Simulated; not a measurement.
# SiNHO (singlet): PBE, r2SCAN, PBE0, B3LYP, CAM-B3LYP, wB97M-V, B2PLYP, RKS PBE0 over vertical spin and charge gaps and displaced geometries, cc-pVDZ, part 2 of 3

Gaussian basis; cc-pVDZ, all electrons in the functionals, frozen cores in the correlation of double hybrids and RPA. Earlier steps stand in the parts before.

## Step 15: B3LYP, charge 1, doublet

in.yaml reads:

```yaml
crystal:
  periodic: [false, false, false]
  atoms:
    - {symbol: O, position_ang: [0.000000, -0.000738, 1.661095]}
    - {symbol: N, position_ang: [0.000000, 0.069164, 0.495130]}
    - {symbol: Si, position_ang: [0.000000, -0.085416, -1.152554]}
    - {symbol: H, position_ang: [0.000000, 1.430644, -1.132611]}
basis:
  gaussian: {orbitals: cc-pVDZ}
total_charge: 1
magnetization: {spin_polarized: true, initial_magnetization: 1}
hamiltonian: {xc: {name: B3LYP}}
```

Command:

```console
$ dft run in.yaml --threads 1 --pin off --events-out ev --progress --plain --max-ram 2393MiB
```

The log of the run, cut to the lines that bear on the results:

```text
Functional definition: B3LYP
  name "B3LYP"
  cite "Stephens, Devlin, Chabalowski & Frisch, J. Phys. Chem. 98, 11623 (1994) doi:10.1021/j100096a001"
  cite "Becke, Phys. Rev. A 38, 3098 (1988) doi:10.1103/PhysRevA.38.3098"
  cite "Lee, Yang & Parr, Phys. Rev. B 37, 785 (1988) doi:10.1103/PhysRevB.37.785"
  cite "Vosko, Wilk & Nusair, Can. J. Phys. 58, 1200 (1980) doi:10.1139/p80-159"
[...]
493 factors; integrals over basis functions are off by at most 1.3e-3 eV
[...]
mean field -11419.53654950 eV, -419.6602277541 hartree, gradient 3.0e-5 eV, S^2 0.769911; 4 other end points of the search recorded, 0 dependent functions left out
reference -11419.53672619 eV, -419.6602342475 hartree; 15, 14 occupied and 36, 37 virtual orbitals, 493 factors
Total energy: -11419.53672619 eV, -419.6602342475 hartree
```

It took 3.5 s on 1 thread of Arm Neoverse V2, shared host.

From the report: ⟨S²⟩ of the determinant 0.770 (pure doublet: 0.75).

From charge 0, singlet: +844.9 kJ/mol.

## Step 16: B3LYP, displaced geometry v1

in.yaml reads:

```yaml
crystal:
  periodic: [false, false, false]
  atoms:
    - {symbol: O, position_ang: [-0.021251, -0.017091, 1.689698]}
    - {symbol: N, position_ang: [-0.022084, 0.036668, 0.512580]}
    - {symbol: Si, position_ang: [0.025880, -0.058602, -1.177717]}
    - {symbol: H, position_ang: [-0.076897, 1.394644, -1.127972]}
basis:
  gaussian: {orbitals: cc-pVDZ}
magnetization: {spin_polarized: true, initial_magnetization: 0}
hamiltonian: {xc: {name: B3LYP}}
```

Same command.

The log of the run, cut to the lines that bear on the results:

```text
Functional definition: B3LYP
  name "B3LYP"
  cite "Stephens, Devlin, Chabalowski & Frisch, J. Phys. Chem. 98, 11623 (1994) doi:10.1021/j100096a001"
  cite "Becke, Phys. Rev. A 38, 3098 (1988) doi:10.1103/PhysRevA.38.3098"
  cite "Lee, Yang & Parr, Phys. Rev. B 37, 785 (1988) doi:10.1103/PhysRevB.37.785"
  cite "Vosko, Wilk & Nusair, Can. J. Phys. 58, 1200 (1980) doi:10.1139/p80-159"
[...]
492 factors; integrals over basis functions are off by at most 1.3e-3 eV
[...]
mean field -11428.27562845 eV, -419.9813829821 hartree, gradient 3.6e-6 eV, S^2 0.000000; 2 other end points of the search recorded, 0 dependent functions left out
reference -11428.27580902 eV, -419.9813896177 hartree; 15, 15 occupied and 36, 36 virtual orbitals, 492 factors
Total energy: -11428.27580902 eV, -419.9813896177 hartree
```

Run time: 2.8 s. Hardware: 1 thread of Arm Neoverse V2, shared host.

From the report: ⟨S²⟩ of the determinant 0.000 (pure singlet: 0.00).

From charge 0, singlet: +1.7 kJ/mol.

## Step 17: B3LYP, displaced geometry v2

in.yaml reads:

```yaml
crystal:
  periodic: [false, false, false]
  atoms:
    - {symbol: O, position_ang: [0.081103, 0.010059, 1.656356]}
    - {symbol: N, position_ang: [-0.083771, 0.088335, 0.501985]}
    - {symbol: Si, position_ang: [-0.007150, -0.098669, -1.153879]}
    - {symbol: H, position_ang: [0.075958, 1.362122, -1.115722]}
basis:
  gaussian: {orbitals: cc-pVDZ}
magnetization: {spin_polarized: true, initial_magnetization: 0}
hamiltonian: {xc: {name: B3LYP}}
```

Same command.

The log of the run, cut to the lines that bear on the results:

```text
Functional definition: B3LYP
  name "B3LYP"
  cite "Stephens, Devlin, Chabalowski & Frisch, J. Phys. Chem. 98, 11623 (1994) doi:10.1021/j100096a001"
  cite "Becke, Phys. Rev. A 38, 3098 (1988) doi:10.1103/PhysRevA.38.3098"
  cite "Lee, Yang & Parr, Phys. Rev. B 37, 785 (1988) doi:10.1103/PhysRevB.37.785"
  cite "Vosko, Wilk & Nusair, Can. J. Phys. 58, 1200 (1980) doi:10.1139/p80-159"
[...]
492 factors; integrals over basis functions are off by at most 1.3e-3 eV
[...]
mean field -11428.21155915 eV, -419.9790284786 hartree, gradient 6.4e-6 eV, S^2 0.000000; 2 other end points of the search recorded, 0 dependent functions left out
reference -11428.21173891 eV, -419.9790350850 hartree; 15, 15 occupied and 36, 36 virtual orbitals, 492 factors
Total energy: -11428.21173891 eV, -419.9790350850 hartree
```

It took 2.4 s on 1 thread of Arm Neoverse V2, shared host.

From the report: ⟨S²⟩ of the determinant 0.000 (pure singlet: 0.00).

From charge 0, singlet: +7.9 kJ/mol.

## Step 18: CAM-B3LYP, charge 0, singlet

in.yaml reads:

```yaml
crystal:
  periodic: [false, false, false]
  atoms:
    - {symbol: O, position_ang: [0.000000, -0.000738, 1.661095]}
    - {symbol: N, position_ang: [0.000000, 0.069164, 0.495130]}
    - {symbol: Si, position_ang: [0.000000, -0.085416, -1.152554]}
    - {symbol: H, position_ang: [0.000000, 1.430644, -1.132611]}
basis:
  gaussian: {orbitals: cc-pVDZ}
magnetization: {spin_polarized: true, initial_magnetization: 0}
hamiltonian: {xc: {name: CAM-B3LYP}}
```

The command is unchanged.

The log of the run, cut to the lines that bear on the results:

```text
Functional definition: CAM-B3LYP
  name "CAM-B3LYP"
  cite "Yanai, Tew & Handy, Chem. Phys. Lett. 393, 51 (2004) doi:10.1016/j.cplett.2004.06.011"
  cite "Iikura, Tsuneda, Yanai & Hirao, J. Chem. Phys. 115, 3540 (2001) doi:10.1063/1.1383587"
  cite "Becke, Phys. Rev. A 38, 3098 (1988) doi:10.1103/PhysRevA.38.3098"
  cite "Lee, Yang & Parr, Phys. Rev. B 37, 785 (1988) doi:10.1103/PhysRevB.37.785"
[...]
493 factors; integrals over basis functions are off by at most 1.3e-3 eV
146 factors; integrals over basis functions are off by at most 1.3e-5 eV
[...]
mean field -11426.33077625 eV, -419.9099109819 hartree, gradient 7.0e-6 eV, S^2 0.016133; 6 other end points of the search recorded, 0 dependent functions left out
reference -11426.33086403 eV, -419.9099142080 hartree; 15, 15 occupied and 36, 36 virtual orbitals, 493 factors
Total energy: -11426.33086403 eV, -419.9099142080 hartree
```

It took 6 s on 1 thread of Arm Neoverse V2, shared host.

From the report: ⟨S²⟩ of the determinant 0.016 (pure singlet: 0.00).

## Step 19: CAM-B3LYP, charge 1, doublet

Edit in.yaml of step 18 so:

```diff
@@ -9,3 +9,4 @@
   gaussian: {orbitals: cc-pVDZ}
-magnetization: {spin_polarized: true, initial_magnetization: 0}
+total_charge: 1
+magnetization: {spin_polarized: true, initial_magnetization: 1}
 hamiltonian: {xc: {name: CAM-B3LYP}}
```

The command is unchanged.

The log of the run, cut to the lines that bear on the results:

```text
Functional definition: CAM-B3LYP
  name "CAM-B3LYP"
  cite "Yanai, Tew & Handy, Chem. Phys. Lett. 393, 51 (2004) doi:10.1016/j.cplett.2004.06.011"
  cite "Iikura, Tsuneda, Yanai & Hirao, J. Chem. Phys. 115, 3540 (2001) doi:10.1063/1.1383587"
  cite "Becke, Phys. Rev. A 38, 3098 (1988) doi:10.1103/PhysRevA.38.3098"
  cite "Lee, Yang & Parr, Phys. Rev. B 37, 785 (1988) doi:10.1103/PhysRevB.37.785"
[...]
493 factors; integrals over basis functions are off by at most 1.3e-3 eV
146 factors; integrals over basis functions are off by at most 1.3e-5 eV
[...]
mean field -11417.60932232 eV, -419.5894034616 hartree, gradient 2.1e-5 eV, S^2 0.797097; 3 other end points of the search recorded, 0 dependent functions left out
reference -11417.60940822 eV, -419.5894066186 hartree; 15, 14 occupied and 36, 37 virtual orbitals, 493 factors
Total energy: -11417.60940822 eV, -419.5894066186 hartree
```

Run time: 2.8 s. Hardware: 1 thread of Arm Neoverse V2, shared host.

From the report: ⟨S²⟩ of the determinant 0.797 (pure doublet: 0.75).

From charge 0, singlet: +841.5 kJ/mol.

## Step 20: CAM-B3LYP, displaced geometry v1

in.yaml reads:

```yaml
crystal:
  periodic: [false, false, false]
  atoms:
    - {symbol: O, position_ang: [-0.021251, -0.017091, 1.689698]}
    - {symbol: N, position_ang: [-0.022084, 0.036668, 0.512580]}
    - {symbol: Si, position_ang: [0.025880, -0.058602, -1.177717]}
    - {symbol: H, position_ang: [-0.076897, 1.394644, -1.127972]}
basis:
  gaussian: {orbitals: cc-pVDZ}
magnetization: {spin_polarized: true, initial_magnetization: 0}
hamiltonian: {xc: {name: CAM-B3LYP}}
```

Launched as before.

The log of the run, cut to the lines that bear on the results:

```text
Functional definition: CAM-B3LYP
  name "CAM-B3LYP"
  cite "Yanai, Tew & Handy, Chem. Phys. Lett. 393, 51 (2004) doi:10.1016/j.cplett.2004.06.011"
  cite "Iikura, Tsuneda, Yanai & Hirao, J. Chem. Phys. 115, 3540 (2001) doi:10.1063/1.1383587"
  cite "Becke, Phys. Rev. A 38, 3098 (1988) doi:10.1103/PhysRevA.38.3098"
  cite "Lee, Yang & Parr, Phys. Rev. B 37, 785 (1988) doi:10.1103/PhysRevB.37.785"
[...]
492 factors; integrals over basis functions are off by at most 1.3e-3 eV
146 factors; integrals over basis functions are off by at most 1.4e-5 eV
[...]
mean field -11426.30739577 eV, -419.9090517650 hartree, gradient 1.3e-5 eV, S^2 0.124311; 7 other end points of the search recorded, 0 dependent functions left out
reference -11426.30748337 eV, -419.9090549846 hartree; 15, 15 occupied and 36, 36 virtual orbitals, 492 factors
Total energy: -11426.30748337 eV, -419.9090549846 hartree
```

Wall time 4.7 s (1 thread of Arm Neoverse V2, shared host).

From the report: ⟨S²⟩ of the determinant 0.124 (pure singlet: 0.00).

From charge 0, singlet: +2.3 kJ/mol.

## Step 21: wB97M-V, charge 0, singlet

in.yaml reads:

```yaml
crystal:
  periodic: [false, false, false]
  atoms:
    - {symbol: O, position_ang: [0.000000, -0.000738, 1.661095]}
    - {symbol: N, position_ang: [0.000000, 0.069164, 0.495130]}
    - {symbol: Si, position_ang: [0.000000, -0.085416, -1.152554]}
    - {symbol: H, position_ang: [0.000000, 1.430644, -1.132611]}
basis:
  gaussian: {orbitals: cc-pVDZ}
magnetization: {spin_polarized: true, initial_magnetization: 0}
hamiltonian: {xc: {name: wB97M-V}}
output: {forces: true, orbitals: {seedname: orbitals}}
```

Launched as before.

The log of the run, cut to the lines that bear on the results:

```text
Functional definition: wB97M-V
  name "wB97M-V"
  cite "Mardirossian & Head-Gordon, J. Chem. Phys. 144, 214110 (2016) doi:10.1063/1.4952647"
  cite "Becke, J. Chem. Phys. 107, 8554 (1997) doi:10.1063/1.475007"
  cite "Vydrov & Van Voorhis, J. Chem. Phys. 133, 244103 (2010) doi:10.1063/1.3521275"
  # Of w^i u^j: cxij and so on, Table III.
[...]
  gx(w, u) = 1 - cx + cx01*u + cx10*w
[...]
Total energy: -11426.14026379 eV, -419.9029097784 hartree
Atom 0 at     0.000000    -0.000738     1.661095 Å, force    -0.000000     0.041260     0.689180 eV/Å
Atom 1 at     0.000000     0.069164     0.495130 Å, force     0.000000    -0.006118     0.408312 eV/Å
Atom 2 at     0.000000    -0.085416    -1.152554 Å, force    -0.000000    -0.203230    -1.089500 eV/Å
Atom 3 at     0.000000     1.430644    -1.132611 Å, force    -0.000000     0.168087    -0.007991 eV/Å
Dipole moment:     0.000000     0.043712    -0.199603 e Å
```

Wall time 11 s (1 thread of Arm Neoverse V2, shared host).

From the report: ⟨S²⟩ of the determinant 0.000 (pure singlet: 0.00).

## Step 22: wB97M-V, charge 1, doublet

Edit in.yaml of step 21 so:

```diff
@@ -9,3 +9,4 @@
   gaussian: {orbitals: cc-pVDZ}
-magnetization: {spin_polarized: true, initial_magnetization: 0}
+total_charge: 1
+magnetization: {spin_polarized: true, initial_magnetization: 1}
 hamiltonian: {xc: {name: wB97M-V}}
```

Launched as before.

The log of the run:

```text
Functional definition: wB97M-V
  name "wB97M-V"
  cite "Mardirossian & Head-Gordon, J. Chem. Phys. 144, 214110 (2016) doi:10.1063/1.4952647"
  cite "Becke, J. Chem. Phys. 107, 8554 (1997) doi:10.1063/1.475007"
  cite "Vydrov & Van Voorhis, J. Chem. Phys. 133, 244103 (2010) doi:10.1063/1.3521275"
  # Of w^i u^j: cxij and so on, Table III.
  parameter omega = 0.3/bohr
  parameter cx = 0.15
  parameter cx01 = 1.007
  parameter cx10 = 0.259
  parameter css00 = 0.443
  parameter css04 = -1.437
  parameter css10 = -4.535
  parameter css20 = -3.390
  parameter css43 = 4.278
  parameter cos00 = 1.000
  parameter cos10 = 1.358
  parameter cos20 = 2.924
  parameter cos21 = -8.812
  parameter cos60 = -1.390
  parameter cos61 = 9.142
  parameter b = 6.0
  parameter c = 0.01
  gx(w, u) = 1 - cx + cx01*u + cx10*w
  gss(w, u) = css00 + css04*u^4 + css10*w + css20*w^2 + css43*w^4*u^3
  gos(w, u) = cos00 + cos10*w + (cos20 + cos21*u)*w^2 + (cos60 + cos61*u)*w^6
  exchange = spin_sum(e_x_unif_sr(omega)*gx(b97_w, b97_u_x)) + cx*exact_x_sr(omega) + exact_x_lr(omega)
  correlation = spin_sum(e_c_pw_mod_same_spin*gss(b97_w, b97_u_same))
      + integral(e_c_pw_mod_opposite_spin*gos(b97_w_opposite, b97_u_opposite)) + vv10(b, c)
493 factors; integrals over basis functions are off by at most 1.3e-3 eV
138 factors; integrals over basis functions are off by at most 8.7e-6 eV
mean field evaluation 1: about -11399.3825 eV, gradient 5.4e1 eV
mean field evaluation 2: about -11322.8882 eV, gradient 1.3e2 eV
mean field evaluation 4: about -11415.9895 eV, gradient 2.0e1 eV
mean field evaluation 8: about -11417.4650 eV, gradient 5.1e-1 eV
mean field evaluation 16: about -11417.4753 eV, gradient 2.0e-2 eV
mean field evaluation 32: about -11417.4754 eV, gradient 1.3e-5 eV
mean field -11417.47536779 eV, -419.5844807235 hartree, gradient 1.3e-5 eV, S^2 0.782741; 2 other end points of the search recorded, 0 dependent functions left out
the calculation of the forces begins
reference -11417.47539574 eV, -419.5844817508 hartree; 15, 14 occupied and 36, 37 virtual orbitals, 493 factors
Total energy: -11417.47539574 eV, -419.5844817508 hartree
Atom 0 at     0.000000    -0.000738     1.661095 Å, force    -0.000000    -0.027819    -2.405189 eV/Å
Atom 1 at     0.000000     0.069164     0.495130 Å, force     0.000000     0.516462     5.486247 eV/Å
Atom 2 at     0.000000    -0.085416    -1.152554 Å, force     0.000000    -0.603615    -3.167194 eV/Å
Atom 3 at     0.000000     1.430644    -1.132611 Å, force    -0.000000     0.114973     0.086136 eV/Å
Dipole moment:     0.000000     0.065407    -0.518798 e Å
```

It took 9.5 s on 1 thread of Arm Neoverse V2, shared host.

From the report: ⟨S²⟩ of the determinant 0.783 (pure doublet: 0.75).

From charge 0, singlet: +836.0 kJ/mol.

## Step 23: wB97M-V, displaced geometry v1

in.yaml reads:

```yaml
crystal:
  periodic: [false, false, false]
  atoms:
    - {symbol: O, position_ang: [-0.021251, -0.017091, 1.689698]}
    - {symbol: N, position_ang: [-0.022084, 0.036668, 0.512580]}
    - {symbol: Si, position_ang: [0.025880, -0.058602, -1.177717]}
    - {symbol: H, position_ang: [-0.076897, 1.394644, -1.127972]}
basis:
  gaussian: {orbitals: cc-pVDZ}
magnetization: {spin_polarized: true, initial_magnetization: 0}
hamiltonian: {xc: {name: wB97M-V}}
output: {orbitals: {seedname: orbitals}}
```

The command is unchanged.

The log of the run, cut to the lines that bear on the results:

```text
Functional definition: wB97M-V
  name "wB97M-V"
  cite "Mardirossian & Head-Gordon, J. Chem. Phys. 144, 214110 (2016) doi:10.1063/1.4952647"
  cite "Becke, J. Chem. Phys. 107, 8554 (1997) doi:10.1063/1.475007"
  cite "Vydrov & Van Voorhis, J. Chem. Phys. 133, 244103 (2010) doi:10.1063/1.3521275"
  # Of w^i u^j: cxij and so on, Table III.
[...]
  gx(w, u) = 1 - cx + cx01*u + cx10*w
[...]
492 factors; integrals over basis functions are off by at most 1.3e-3 eV
138 factors; integrals over basis functions are off by at most 8.0e-6 eV
[...]
mean field -11426.12040134 eV, -419.9021798467 hartree, gradient 1.6e-5 eV, S^2 0.000000; 4 other end points of the search recorded, 0 dependent functions left out
reference -11426.12042912 eV, -419.9021808675 hartree; 15, 15 occupied and 36, 36 virtual orbitals, 492 factors
Total energy: -11426.12042912 eV, -419.9021808675 hartree
```

Wall time 11 s (1 thread of Arm Neoverse V2, shared host).

From the report: ⟨S²⟩ of the determinant 0.000 (pure singlet: 0.00).

From charge 0, singlet: +1.9 kJ/mol.

## Step 24: wB97M-V, displaced geometry v2

in.yaml reads:

```yaml
crystal:
  periodic: [false, false, false]
  atoms:
    - {symbol: O, position_ang: [0.081103, 0.010059, 1.656356]}
    - {symbol: N, position_ang: [-0.083771, 0.088335, 0.501985]}
    - {symbol: Si, position_ang: [-0.007150, -0.098669, -1.153879]}
    - {symbol: H, position_ang: [0.075958, 1.362122, -1.115722]}
basis:
  gaussian: {orbitals: cc-pVDZ}
magnetization: {spin_polarized: true, initial_magnetization: 0}
hamiltonian: {xc: {name: wB97M-V}}
output: {forces: true, orbitals: {seedname: orbitals}}
```

Launched as before.

The log of the run, cut to the lines that bear on the results:

```text
Functional definition: wB97M-V
  name "wB97M-V"
  cite "Mardirossian & Head-Gordon, J. Chem. Phys. 144, 214110 (2016) doi:10.1063/1.4952647"
  cite "Becke, J. Chem. Phys. 107, 8554 (1997) doi:10.1063/1.475007"
  cite "Vydrov & Van Voorhis, J. Chem. Phys. 133, 244103 (2010) doi:10.1063/1.3521275"
  # Of w^i u^j: cxij and so on, Table III.
[...]
  gx(w, u) = 1 - cx + cx01*u + cx10*w
[...]
Total energy: -11426.06683675 eV, -419.9002113842 hartree
Atom 0 at     0.081103     0.010059     1.656356 Å, force    -0.286937     0.146763     0.771235 eV/Å
Atom 1 at    -0.083771     0.088335     0.501985 Å, force     0.514999    -0.320555     0.124613 eV/Å
Atom 2 at    -0.007150    -0.098669    -1.153879 Å, force    -0.275449    -0.991149    -0.771902 eV/Å
Atom 3 at     0.075958     1.362122    -1.115722 Å, force     0.047387     1.164941    -0.123946 eV/Å
Dipole moment:     0.043059     0.044337    -0.209072 e Å
```

It took 11 s on 1 thread of Arm Neoverse V2, shared host.

From the report: ⟨S²⟩ of the determinant 0.000 (pure singlet: 0.00).

From charge 0, singlet: +7.1 kJ/mol.

## Step 25: B2PLYP, charge 0, singlet

in.yaml reads:

```yaml
crystal:
  periodic: [false, false, false]
  atoms:
    - {symbol: O, position_ang: [0.000000, -0.000738, 1.661095]}
    - {symbol: N, position_ang: [0.000000, 0.069164, 0.495130]}
    - {symbol: Si, position_ang: [0.000000, -0.085416, -1.152554]}
    - {symbol: H, position_ang: [0.000000, 1.430644, -1.132611]}
basis:
  gaussian: {orbitals: cc-pVDZ}
magnetization: {spin_polarized: true, initial_magnetization: 0}
hamiltonian: {xc: {name: B2PLYP}}
correlation: {electrons: outside_noble_gas}
```

The command is unchanged.

The log of the run, cut to the lines that bear on the results:

```text
Functional definition: B2PLYP
  name "B2PLYP"
  cite "Grimme, J. Chem. Phys. 124, 034108 (2006) doi:10.1063/1.2148954"
  cite "Becke, Phys. Rev. A 38, 3098 (1988) doi:10.1103/PhysRevA.38.3098"
  cite "Lee, Yang & Parr, Phys. Rev. B 37, 785 (1988) doi:10.1103/PhysRevB.37.785"
[...]
493 factors; integrals over basis functions are off by at most 1.3e-3 eV
[...]
mean field -11417.03596734 eV, -419.5683330548 hartree, gradient 2.4e-6 eV, S^2 0.363496; 8 other end points of the search recorded, 0 dependent functions left out
7 core orbitals not correlated: weight in the atoms' cores, before any rotation towards them, 1.000 or more for the frozen orbitals, at most 0.000 for the correlated occupied ones
reference -11417.03608094 eV, -419.5683372295 hartree; 8, 8 occupied and 36, 36 virtual orbitals, 493 factors
second order -15.22041360 eV of doubles, -0.00000000 eV of singles
Total energy: -11421.14559261 eV, -419.7193589980 hartree
```

Wall time 6 s (1 thread of Arm Neoverse V2, shared host).

From the report: ⟨S²⟩ of the determinant 0.363 (pure singlet: 0.00).

## Step 26: B2PLYP, charge 1, doublet

Edit in.yaml of step 25 so:

```diff
@@ -9,3 +9,4 @@
   gaussian: {orbitals: cc-pVDZ}
-magnetization: {spin_polarized: true, initial_magnetization: 0}
+total_charge: 1
+magnetization: {spin_polarized: true, initial_magnetization: 1}
 hamiltonian: {xc: {name: B2PLYP}}
```

Launched as before.

The log of the run, cut to the lines that bear on the results:

```text
Functional definition: B2PLYP
  name "B2PLYP"
  cite "Grimme, J. Chem. Phys. 124, 034108 (2006) doi:10.1063/1.2148954"
  cite "Becke, Phys. Rev. A 38, 3098 (1988) doi:10.1103/PhysRevA.38.3098"
  cite "Lee, Yang & Parr, Phys. Rev. B 37, 785 (1988) doi:10.1103/PhysRevB.37.785"
[...]
493 factors; integrals over basis functions are off by at most 1.3e-3 eV
[...]
mean field -11408.64603457 eV, -419.2600087123 hartree, gradient 1.6e-6 eV, S^2 0.893990; 5 other end points of the search recorded, 0 dependent functions left out
7 core orbitals not correlated: weight in the atoms' cores, before any rotation towards them, 1.000 or more for the frozen orbitals, at most 0.000 for the correlated occupied ones
reference -11408.64614624 eV, -419.2600128161 hartree; 8, 7 occupied and 36, 37 virtual orbitals, 493 factors
second order -14.61704313 eV of doubles, -0.00000000 eV of singles
Total energy: -11412.59274788 eV, -419.4050477514 hartree
```

It took 4.1 s on 1 thread of Arm Neoverse V2, shared host.

From the report: ⟨S²⟩ of the determinant 0.894 (pure doublet: 0.75).

From charge 0, singlet: +825.2 kJ/mol.

## Step 27: B2PLYP, displaced geometry v1

in.yaml reads:

```yaml
crystal:
  periodic: [false, false, false]
  atoms:
    - {symbol: O, position_ang: [-0.021251, -0.017091, 1.689698]}
    - {symbol: N, position_ang: [-0.022084, 0.036668, 0.512580]}
    - {symbol: Si, position_ang: [0.025880, -0.058602, -1.177717]}
    - {symbol: H, position_ang: [-0.076897, 1.394644, -1.127972]}
basis:
  gaussian: {orbitals: cc-pVDZ}
magnetization: {spin_polarized: true, initial_magnetization: 0}
hamiltonian: {xc: {name: B2PLYP}}
correlation: {electrons: outside_noble_gas}
```

Same command.

The log of the run, cut to the lines that bear on the results:

```text
Functional definition: B2PLYP
  name "B2PLYP"
  cite "Grimme, J. Chem. Phys. 124, 034108 (2006) doi:10.1063/1.2148954"
  cite "Becke, Phys. Rev. A 38, 3098 (1988) doi:10.1103/PhysRevA.38.3098"
  cite "Lee, Yang & Parr, Phys. Rev. B 37, 785 (1988) doi:10.1103/PhysRevB.37.785"
[...]
492 factors; integrals over basis functions are off by at most 1.3e-3 eV
[...]
mean field -11417.03200684 eV, -419.5681875091 hartree, gradient 8.4e-6 eV, S^2 0.439764; 7 other end points of the search recorded, 0 dependent functions left out
7 core orbitals not correlated: weight in the atoms' cores, before any rotation towards them, 1.000 or more for the frozen orbitals, at most 0.000 for the correlated occupied ones
reference -11417.03212009 eV, -419.5681916709 hartree; 8, 8 occupied and 36, 36 virtual orbitals, 492 factors
second order -15.14903051 eV of doubles, -0.00000000 eV of singles
Total energy: -11421.12235833 eV, -419.7185051537 hartree
```

Run time: 5.5 s. Hardware: 1 thread of Arm Neoverse V2, shared host.

From the report: ⟨S²⟩ of the determinant 0.440 (pure singlet: 0.00).

From charge 0, singlet: +2.2 kJ/mol.

(Continued in part 3 of 3.)
